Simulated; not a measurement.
# AlN (singlet): the correlation ladder at distance Al1–N2 = 5.583 Å, 6-31G, part 2 of 3

Gaussian basis; 6-31G, core rule «outside noble gas», up to 6 orbitals frozen. Earlier steps stand in the parts before.

### Step 10. CCSDTQ on RHF

The input, in.yaml:

```yaml
crystal:
  periodic: [false, false, false]
  atoms:
    - {symbol: Al, position_ang: [0.000000, 0.000000, 0.000000]}
    - {symbol: N, position_ang: [0.000000, 0.000000, 5.583000]}
basis:
  gaussian: {orbitals: 6-31G}
magnetization: {spin_polarized: false}
correlation: {method: ccsdtq, electrons: outside_noble_gas}
```

On the command line:

```bash
$ dft run in.yaml --threads 1 --pin off --events-out ev --progress --plain --max-ram 2393MiB
```

The log of the run:

```text
Functional definition: HF
  name "HF"
  cite "Fock, Z. Phys. 61, 126 (1930) doi:10.1007/BF01340294"
  parent pbe
  exchange = exact_x
  correlation = 0
426 factors; integrals over basis functions are off by at most 8.3e-8 eV
mean field evaluation 1: about -8051.4138 eV, gradient 1.9e1 eV
mean field evaluation 2: about -8051.4138 eV, gradient 1.9e1 eV
mean field evaluation 4: about -8051.4208 eV, gradient 1.9e1 eV
mean field evaluation 8: about -8053.1892 eV, gradient 6.4e0 eV
mean field evaluation 16: about -8053.3489 eV, gradient 1.2e-2 eV
mean field evaluation 32: about -8053.3441 eV, gradient 5.3e-1 eV
mean field evaluation 64: about -8053.0065 eV, gradient 1.8e0 eV
mean field evaluation 96: about -8053.0414 eV, gradient 6.5e-2 eV
mean field evaluation 128: about -8053.0636 eV, gradient 9.0e-1 eV
mean field evaluation 160: about -8053.0972 eV, gradient 7.9e-2 eV
mean field evaluation 192: about -8052.8225 eV, gradient 3.8e0 eV
mean field evaluation 224: about -8053.3230 eV, gradient 2.3e-1 eV
mean field evaluation 256: about -8053.2399 eV, gradient 9.6e-1 eV
mean field evaluation 288: about -8053.3400 eV, gradient 1.7e-1 eV
mean field evaluation 320: about -8052.9849 eV, gradient 2.4e-6 eV
mean field evaluation 352: about -8053.2994 eV, gradient 1.4e0 eV
mean field evaluation 384: about -8053.3362 eV, gradient 3.3e-1 eV
mean field evaluation 416: about -8045.2192 eV, gradient 2.2e-3 eV
mean field evaluation 448: about -8051.6549 eV, gradient 2.1e1 eV
mean field evaluation 480: about -8044.6856 eV, gradient 4.8e-1 eV
mean field evaluation 512: about -8052.8750 eV, gradient 1.1e0 eV
mean field evaluation 544: about -8052.8773 eV, gradient 2.1e-4 eV
mean field evaluation 576: about -8044.7267 eV, gradient 1.4e0 eV
mean field evaluation 608: about -8053.1162 eV, gradient 8.8e-4 eV
mean field evaluation 640: about -8052.6319 eV, gradient 4.5e0 eV
mean field evaluation 672: about -8044.7378 eV, gradient 3.9e-1 eV
mean field -8053.34885253 eV, -295.9551115746 hartree, gradient 1.1e-6 eV, S^2 0.000000; 26 other end points of the search recorded, 0 dependent functions left out; unrestricted orbitals would lower it
[... 2 lines left out ...]
determinant -8053.34885253 eV, -295.9551115746 hartree, with singles and doubles -8058.30339880 eV, -296.1371877916 hartree
determinant -8053.11624542 eV, -295.9465634209 hartree, with singles and doubles -8058.03909310 eV, -296.1274747363 hartree
determinant -8053.05636666 eV, -295.9443629172 hartree, with singles and doubles -8057.97650647 eV, -296.1251747201 hartree
determinant -8053.04655479 eV, -295.9440023376 hartree, with singles and doubles -8058.05408787 eV, -296.1280257840 hartree
determinant -8052.98489478 eV, -295.9417363741 hartree, with singles and doubles -8057.99415120 eV, -296.1258231521 hartree
determinant -8052.87729307 eV, -295.9377820840 hartree, with singles and doubles -8057.83787457 eV, -296.1200800917 hartree
determinant -8052.42301934 eV, -295.9210878322 hartree, with no singles and doubles
determinant -8052.30498390 eV, -295.9167501101 hartree, with no singles and doubles
determinant -8053.34885253 eV, -295.9551115746 hartree, with singles and doubles -8059.49843790 eV, -296.1811046687 hartree
determinant -8053.11624542 eV, -295.9465634209 hartree, with singles and doubles -8059.49864252 eV, -296.1811121883 hartree
determinant -8053.05636666 eV, -295.9443629172 hartree, with singles and doubles -8059.50615721 eV, -296.1813883479 hartree
determinant -8053.04655479 eV, -295.9440023376 hartree, with singles and doubles -8059.49595487 eV, -296.1810134190 hartree
determinant -8052.98489478 eV, -295.9417363741 hartree, with singles and doubles -8059.50132563 eV, -296.1812107906 hartree
determinant -8052.87729307 eV, -295.9377820840 hartree, with singles and doubles -8059.53174745 eV, -296.1823287721 hartree
determinant -8045.21917391 eV, -295.6563513958 hartree, with no singles and doubles
[... 12 lines left out ...]
unrestricted determinant -8059.08676415 eV, -296.1659759375 hartree, S^2 1.9998
6 core orbitals not correlated: weight in the atoms' cores, before any rotation towards them, 1.000 or more for the frozen orbitals, at most 0.000 for the correlated occupied ones
[... 1 line left out ...]
second order -4.87856755 eV of doubles, -0.00000000 eV of singles
[... 299 lines left out ...]
the amplitudes didn't converge, or were refused; trying again from the screening CCSD amplitudes
[... 299 lines left out ...]
Error: not converged in 300 cycles: update norm 1.020e-5, energy change -4.450e-9 eV, smallest ratio of the change in the update to the step in singles and doubles: 9.7e-4
```

Run time: 94 s. Hardware: 1 thread of AMD EPYC 7B13, shared host.

The run did not converge; it gives no energy for the table.

### Step 11. CCSDTQ on UHF

in.yaml, as its differences from that of step 10:

```diff
@@ -7,3 +7,3 @@
   gaussian: {orbitals: 6-31G}
-magnetization: {spin_polarized: false}
+magnetization: {spin_polarized: true, initial_magnetization: 0}
 correlation: {method: ccsdtq, electrons: outside_noble_gas}
```

Launched as before.

The log of the run:

```text
Functional definition: HF
  name "HF"
  cite "Fock, Z. Phys. 61, 126 (1930) doi:10.1007/BF01340294"
  parent pbe
  exchange = exact_x
  correlation = 0
426 factors; integrals over basis functions are off by at most 8.3e-8 eV
mean field evaluation 1: about -8051.4134 eV, gradient 1.4e1 eV
mean field evaluation 2: about -8051.4135 eV, gradient 1.4e1 eV
mean field evaluation 4: about -8051.4061 eV, gradient 1.4e1 eV
mean field evaluation 8: about -8053.3282 eV, gradient 6.3e-1 eV
mean field evaluation 16: about -8053.3489 eV, gradient 3.0e-6 eV
mean field evaluation 32: about -8059.0868 eV, gradient 4.0e-3 eV
mean field evaluation 64: about -8059.0949 eV, gradient 5.5e-1 eV
mean field evaluation 96: about -8051.4101 eV, gradient 1.4e1 eV
mean field evaluation 128: about -8053.3489 eV, gradient 3.8e-6 eV
mean field evaluation 160: about -8059.0678 eV, gradient 1.9e-1 eV
mean field evaluation 192: about -8059.0869 eV, gradient 2.6e-5 eV
mean field evaluation 224: about -8056.3395 eV, gradient 1.9e1 eV
mean field evaluation 256: about -8056.0968 eV, gradient 1.9e1 eV
mean field evaluation 288: about -8059.0862 eV, gradient 4.6e-4 eV
mean field evaluation 320: about -8059.0864 eV, gradient 1.2e-1 eV
mean field evaluation 352: about -8059.0857 eV, gradient 1.7e-2 eV
mean field evaluation 384: about -8057.5924 eV, gradient 1.2e1 eV
mean field evaluation 416: about -8059.0867 eV, gradient 2.3e-3 eV
mean field evaluation 448: about -8059.0869 eV, gradient 2.7e-3 eV
mean field evaluation 480: about -8059.0729 eV, gradient 1.1e0 eV
mean field evaluation 512: about -8059.0961 eV, gradient 2.5e-2 eV
mean field evaluation 544: about -8059.0862 eV, gradient 5.7e-6 eV
mean field evaluation 576: about -8059.0773 eV, gradient 4.8e-1 eV
mean field evaluation 608: about -8057.1956 eV, gradient 4.4e-1 eV
mean field evaluation 640: about -8059.0862 eV, gradient 9.7e-4 eV
mean field evaluation 672: about -8057.5426 eV, gradient 1.2e1 eV
mean field evaluation 704: about -8051.4325 eV, gradient 2.2e1 eV
mean field evaluation 736: about -8059.0867 eV, gradient 1.1e-2 eV
mean field evaluation 768: about -8059.0851 eV, gradient 2.8e-1 eV
mean field evaluation 800: about -8059.0860 eV, gradient 3.0e-4 eV
mean field evaluation 832: about -8059.0868 eV, gradient 5.3e-3 eV
mean field evaluation 864: about -8059.0860 eV, gradient 1.7e-3 eV
mean field evaluation 896: about -8059.0856 eV, gradient 6.4e-2 eV
mean field evaluation 928: about -8058.7448 eV, gradient 9.8e-3 eV
mean field evaluation 960: about -8057.1873 eV, gradient 1.5e0 eV
mean field evaluation 992: about -8057.1954 eV, gradient 4.2e-4 eV
mean field evaluation 1024: about -8057.1934 eV, gradient 2.3e-2 eV
mean field evaluation 1056: about -8057.2097 eV, gradient 3.7e-3 eV
mean field evaluation 1088: about -8057.1982 eV, gradient 7.0e-2 eV
mean field evaluation 1120: about -8057.1890 eV, gradient 5.9e-1 eV
mean field evaluation 1152: about -8057.1694 eV, gradient 3.6e-1 eV
mean field evaluation 1184: about -8054.2652 eV, gradient 1.6e0 eV
mean field evaluation 1216: about -8059.0232 eV, gradient 2.4e0 eV
mean field evaluation 1248: about -8059.0869 eV, gradient 7.6e-5 eV
mean field evaluation 1280: about -8059.0862 eV, gradient 5.5e-4 eV
mean field evaluation 1312: about -8059.0868 eV, gradient 2.7e-3 eV
mean field evaluation 1344: about -8058.7445 eV, gradient 2.1e-3 eV
mean field evaluation 1376: about -8057.2080 eV, gradient 3.1e-2 eV
mean field evaluation 1408: about -8057.1543 eV, gradient 2.2e0 eV
mean field evaluation 1440: about -8057.2020 eV, gradient 6.2e-4 eV
mean field evaluation 1472: about -8057.1954 eV, gradient 2.8e-3 eV
mean field evaluation 1504: about -8058.8495 eV, gradient 2.9e0 eV
mean field evaluation 1536: about -8059.0546 eV, gradient 1.6e0 eV
mean field evaluation 1568: about -8059.0837 eV, gradient 1.4e-3 eV
mean field evaluation 1600: about -8059.0868 eV, gradient 1.3e-3 eV
mean field evaluation 1632: about -8059.0860 eV, gradient 3.7e-2 eV
mean field evaluation 1664: about -8059.0595 eV, gradient 2.3e-1 eV
mean field evaluation 1696: about -8059.0859 eV, gradient 7.4e-2 eV
mean field evaluation 1728: about -8059.0869 eV, gradient 4.4e-4 eV
mean field evaluation 1760: about -8058.5061 eV, gradient 4.1e0 eV
mean field evaluation 1792: about -8057.1771 eV, gradient 1.5e0 eV
mean field evaluation 1824: about -8057.0580 eV, gradient 3.3e0 eV
mean field evaluation 1856: about -8057.2081 eV, gradient 1.0e-3 eV
mean field evaluation 1888: about -8057.2081 eV, gradient 1.3e-3 eV
mean field evaluation 1920: about -8057.1934 eV, gradient 2.1e-2 eV
mean field evaluation 1952: about -8057.2003 eV, gradient 3.2e-1 eV
mean field evaluation 1984: about -8054.7578 eV, gradient 8.4e0 eV
mean field evaluation 2016: about -8054.0581 eV, gradient 1.5e-1 eV
mean field evaluation 2048: about -8058.8339 eV, gradient 3.0e0 eV
mean field evaluation 2080: about -8059.0862 eV, gradient 2.4e-1 eV
mean field evaluation 2112: about -8058.9108 eV, gradient 4.8e0 eV
mean field evaluation 2144: about -8058.8593 eV, gradient 4.3e0 eV
mean field evaluation 2176: about -8059.0862 eV, gradient 1.6e-3 eV
mean field evaluation 2208: about -8059.0866 eV, gradient 1.3e-1 eV
mean field evaluation 2240: about -8059.0861 eV, gradient 1.9e-2 eV
mean field evaluation 2272: about -8059.0529 eV, gradient 8.3e-1 eV
mean field evaluation 2304: about -8058.7182 eV, gradient 1.7e-1 eV
mean field evaluation 2336: about -8057.1975 eV, gradient 2.5e-1 eV
mean field evaluation 2368: about -8057.2222 eV, gradient 2.8e-1 eV
mean field evaluation 2400: about -8057.2098 eV, gradient 7.3e-4 eV
mean field evaluation 2432: about -8057.2081 eV, gradient 1.6e-3 eV
mean field evaluation 2464: about -8057.1983 eV, gradient 2.1e-4 eV
mean field evaluation 2496: about -8057.1983 eV, gradient 5.9e-2 eV
mean field evaluation 2528: about -8053.4104 eV, gradient 1.3e1 eV
mean field evaluation 2560: about -8057.5894 eV, gradient 1.2e1 eV
mean field evaluation 2592: about -8059.0822 eV, gradient 2.7e-1 eV
mean field evaluation 2624: about -8059.0862 eV, gradient 1.1e-3 eV
mean field evaluation 2656: about -8058.7448 eV, gradient 1.1e-2 eV
mean field evaluation 2688: about -8059.0867 eV, gradient 3.6e-2 eV
mean field evaluation 2720: about -8059.0868 eV, gradient 5.3e-4 eV
mean field evaluation 2752: about -8057.1951 eV, gradient 2.3e-2 eV
mean field evaluation 2784: about -8057.0367 eV, gradient 3.8e0 eV
mean field evaluation 2816: about -8057.2081 eV, gradient 7.3e-3 eV
mean field evaluation 2848: about -8057.2043 eV, gradient 3.2e-1 eV
mean field evaluation 2880: about -8057.1983 eV, gradient 1.6e-2 eV
mean field evaluation 2912: about -8057.2014 eV, gradient 1.1e-2 eV
mean field evaluation 2944: about -8057.1893 eV, gradient 5.0e-3 eV
mean field evaluation 2976: about -8054.8548 eV, gradient 9.2e0 eV
mean field evaluation 3008: about -8053.3489 eV, gradient 5.2e-6 eV
mean field -8059.08691916 eV, -296.1659816337 hartree, gradient 2.9e-6 eV, S^2 2.000628; 38 other end points of the search recorded, 0 dependent functions left out
determinant -8059.08691916 eV, -296.1659816337 hartree, with singles and doubles -8058.66990901 eV, -296.1506567935 hartree
determinant -8059.08676416 eV, -296.1659759377 hartree, with singles and doubles -8061.07963241 eV, -296.2392124950 hartree
determinant -8059.08615166 eV, -296.1659534286 hartree, with singles and doubles -8058.29523131 eV, -296.1368876418 hartree
determinant -8059.08603309 eV, -296.1659490714 hartree, with singles and doubles -8058.06272851 eV, -296.1283433216 hartree
determinant -8059.08367619 eV, -296.1658624569 hartree, with singles and doubles -8057.78873859 eV, -296.1182743778 hartree
determinant -8058.74483321 eV, -296.1534102069 hartree, with singles and doubles -8059.73197891 eV, -296.1896871425 hartree
determinant -8058.74450134 eV, -296.1533980111 hartree, with singles and doubles -8059.73173192 eV, -296.1896780658 hartree
determinant -8057.21150123 eV, -296.0970612962 hartree, with singles and doubles -8059.66271633 eV, -296.1871417897 hartree
determinant -8057.20975430 eV, -296.0969970974 hartree, with singles and doubles -8059.68692160 eV, -296.1880313166 hartree
determinant -8057.20806310 eV, -296.0969349472 hartree, with singles and doubles -8059.68558135 eV, -296.1879820635 hartree
determinant -8057.20198877 eV, -296.0967117198 hartree, with singles and doubles -8059.70550974 eV, -296.1887144182 hartree
determinant -8057.20141693 eV, -296.0966907048 hartree, with singles and doubles -8059.68999448 eV, -296.1881442429 hartree
determinant -8057.19831542 eV, -296.0965767267 hartree, with singles and doubles -8059.70960004 eV, -296.1888647341 hartree
determinant -8057.19541594 eV, -296.0964701725 hartree, with singles and doubles -8059.70122514 eV, -296.1885569623 hartree
determinant -8057.19343028 eV, -296.0963972011 hartree, with singles and doubles -8059.70305925 eV, -296.1886243646 hartree
determinant -8057.18928965 eV, -296.0962450357 hartree, with singles and doubles -8059.68726795 eV, -296.1880440448 hartree
determinant -8053.34885253 eV, -295.9551115746 hartree, with singles and doubles -8058.30339754 eV, -296.1371877455 hartree
determinant -8059.08691916 eV, -296.1659816337 hartree, with singles and doubles -8059.78673492 eV, -296.1916993888 hartree
determinant -8059.08676416 eV, -296.1659759377 hartree, with singles and doubles -8059.78638251 eV, -296.1916864380 hartree
determinant -8059.08615166 eV, -296.1659534286 hartree, with singles and doubles -8059.78543206 eV, -296.1916515096 hartree
determinant -8059.08603309 eV, -296.1659490714 hartree, with singles and doubles -8059.78526920 eV, -296.1916455245 hartree
determinant -8059.08367619 eV, -296.1658624569 hartree, with singles and doubles -8059.78442261 eV, -296.1916144129 hartree
determinant -8058.74483321 eV, -296.1534102069 hartree, with singles and doubles -8059.73199667 eV, -296.1896877949 hartree
determinant -8058.74450134 eV, -296.1533980111 hartree, with singles and doubles -8059.73173696 eV, -296.1896782510 hartree
determinant -8057.21150123 eV, -296.0970612962 hartree, with singles and doubles -8059.77570288 eV, -296.1912939685 hartree
determinant -8057.20975430 eV, -296.0969970974 hartree, with singles and doubles -8059.77460200 eV, -296.1912535121 hartree
determinant -8057.20806310 eV, -296.0969349472 hartree, with singles and doubles -8059.77366450 eV, -296.1912190595 hartree
determinant -8057.20198877 eV, -296.0967117198 hartree, with singles and doubles -8059.76969904 eV, -296.1910733314 hartree
determinant -8057.20141693 eV, -296.0966907048 hartree, with singles and doubles -8059.77077701 eV, -296.1911129461 hartree
determinant -8057.19831542 eV, -296.0965767267 hartree, with singles and doubles -8059.76749545 eV, -296.1909923510 hartree
determinant -8057.19541594 eV, -296.0964701725 hartree, with singles and doubles -8059.76602016 eV, -296.1909381352 hartree
determinant -8057.19343028 eV, -296.0963972011 hartree, with singles and doubles -8059.76491933 eV, -296.1908976805 hartree
determinant -8057.18928965 eV, -296.0962450357 hartree, with singles and doubles -8059.76227221 eV, -296.1908004005 hartree
determinant -8053.34885253 eV, -295.9551115746 hartree, with singles and doubles -8059.49849136 eV, -296.1811066333 hartree
6 core orbitals not correlated: weight in the atoms' cores, before any rotation towards them, 1.000 or more for the frozen orbitals, at most 0.000 for the correlated occupied ones
[... 1 line left out ...]
second order -0.76829167 eV of doubles, -0.00000000 eV of singles
[... 321 lines left out ...]
the amplitudes didn't converge, or were refused; trying again from the screening CCSD amplitudes
[... 320 lines left out ...]
Error: not converged in 300 cycles: update norm 1.255e-3, energy change -1.416e-10 eV, smallest ratio of the change in the update to the step in singles and doubles: 5.8e-4
```

Wall time 5 min (1 thread of AMD EPYC 7B13, shared host); peak memory 0.25 GiB.

The run did not converge; it gives no energy for the table.

### Step 12. CASSCF and MRCISD+Q, 2 electrons in 2 orbitals

The input, in.yaml:

```yaml
crystal:
  periodic: [false, false, false]
  atoms:
    - {symbol: Al, position_ang: [0.000000, 0.000000, 0.000000]}
    - {symbol: N, position_ang: [0.000000, 0.000000, 5.583000]}
basis:
  gaussian: {orbitals: 6-31G}
correlation: {method: fic_mrcisd_q, electrons: outside_noble_gas, active_space: {window: {electrons: 2, orbitals: 2}}}
```

Launched as before.

The log of the run, shortened:

```text
Functional definition: HF
  name "HF"
  cite "Fock, Z. Phys. 61, 126 (1930) doi:10.1007/BF01340294"
  parent pbe
[...]
270 factors; integrals over basis functions are off by at most 1.7e-4 eV
[...]
mean field -8053.34886854 eV, -295.9551121629 hartree, gradient 4.6e-6 eV, S^2 0.000000; 21 other end points of the search recorded, 0 dependent functions left out; unrestricted orbitals would lower it
[...]
contracted CI cycle  15: correlation -2.35099176 eV, -0.0863973535 hartree, residual 7.83e-4 eV
contracted CI cycle  16: correlation -2.35099177 eV, -0.0863973541 hartree, residual 3.64e-4 eV
state -8057.19650910 eV, -296.0965103457 hartree; corrected -8059.85938947 eV, -296.1943693941 hartree
state -8057.19779322 eV, -296.0965575361 hartree; corrected -8059.85943712 eV, -296.1943711451 hartree
Total energy: -8059.85943712 eV, -296.1943711451 hartree
```

Run time: 1.7 s. Hardware: 1 thread of AMD EPYC 7B13, shared host.

From the report: 2 determinants; active occupations 1.00, 1.00.

### Step 13. CASSCF and NEVPT2, 2 electrons in 2 orbitals

The input, in.yaml:

```yaml
crystal:
  periodic: [false, false, false]
  atoms:
    - {symbol: Al, position_ang: [0.000000, 0.000000, 0.000000]}
    - {symbol: N, position_ang: [0.000000, 0.000000, 5.583000]}
basis:
  gaussian: {orbitals: 6-31G}
correlation: {method: sc_nevpt2, electrons: outside_noble_gas, active_space: {window: {electrons: 2, orbitals: 2}}}
```

The command is unchanged.

The log of the run, shortened:

```text
Functional definition: HF
  name "HF"
  cite "Fock, Z. Phys. 61, 126 (1930) doi:10.1007/BF01340294"
  parent pbe
[...]
270 factors; integrals over basis functions are off by at most 1.7e-4 eV
[...]
mean field -8053.34886854 eV, -295.9551121629 hartree, gradient 4.6e-6 eV, S^2 0.000000; 21 other end points of the search recorded, 0 dependent functions left out; unrestricted orbitals would lower it
reference -8053.34886854 eV, -295.9551121629 hartree; 10, 10 occupied and 12, 12 virtual orbitals, 270 factors
state -8057.19779322 eV, -296.0965575361 hartree
state -8057.19779322 eV, -296.0965575361 hartree; corrected -8058.82016026 eV, -296.1561784250 hartree
state -8057.19650910 eV, -296.0965103457 hartree
state -8057.19650910 eV, -296.0965103457 hartree; corrected -8058.81907442 eV, -296.1561385211 hartree
state -8057.19779322 eV, -296.0965575361 hartree; corrected -8058.82016026 eV, -296.1561784250 hartree
Total energy: -8058.82016026 eV, -296.1561784250 hartree
```

It took 1.4 s on 1 thread of AMD EPYC 7B13, shared host.

From the report: 2 determinants; active occupations 1.00, 1.00.

### Step 14. CASSCF and MRCISD+Q, 8 electrons in 8 orbitals

The input, in.yaml:

```yaml
crystal:
  periodic: [false, false, false]
  atoms:
    - {symbol: Al, position_ang: [0.000000, 0.000000, 0.000000]}
    - {symbol: N, position_ang: [0.000000, 0.000000, 5.583000]}
basis:
  gaussian: {orbitals: 6-31G}
correlation: {method: fic_mrcisd_q, electrons: outside_noble_gas, active_space: {window: {electrons: 8, orbitals: 8}, shells: [{species: Al, l: s, shell: 3}, {species: Al, l: p, shell: 3}, {species: "N", l: s, shell: 2}, {species: "N", l: p, shell: 2}]}}
```

Launched as before.

The log of the run, shortened:

```text
Functional definition: HF
  name "HF"
  cite "Fock, Z. Phys. 61, 126 (1930) doi:10.1007/BF01340294"
  parent pbe
[...]
426 factors; integrals over basis functions are off by at most 8.3e-8 eV
[...]
mean field -8053.34885253 eV, -295.9551115746 hartree, gradient 1.1e-6 eV, S^2 0.000000; 24 other end points of the search recorded, 0 dependent functions left out; unrestricted orbitals would lower it
[...]
contracted CI cycle   5: correlation -1.18324450 eV, -0.0434834333 hartree, residual 1.27e-2 eV
contracted CI cycle   6: correlation -1.18324752 eV, -0.0434835444 hartree, residual 2.34e-3 eV
contracted CI cycle   7: correlation -1.18324763 eV, -0.0434835483 hartree, residual 4.59e-4 eV
state -8058.77752393 eV, -296.1546115688 hartree; corrected -8059.98785606 eV, -296.1990904543 hartree
Total energy: -8059.98785606 eV, -296.1990904543 hartree
Checks for a lower state left out: starts, orbital_swaps
```

Wall time 4.8 s (1 thread of AMD EPYC 7B13, shared host).

From the report: 1,216 determinants; active occupations 2.00, 1.91, 1.01, 1.00, 1.00, 0.99, 0.04, 0.04.

[end of part 2 of 3]
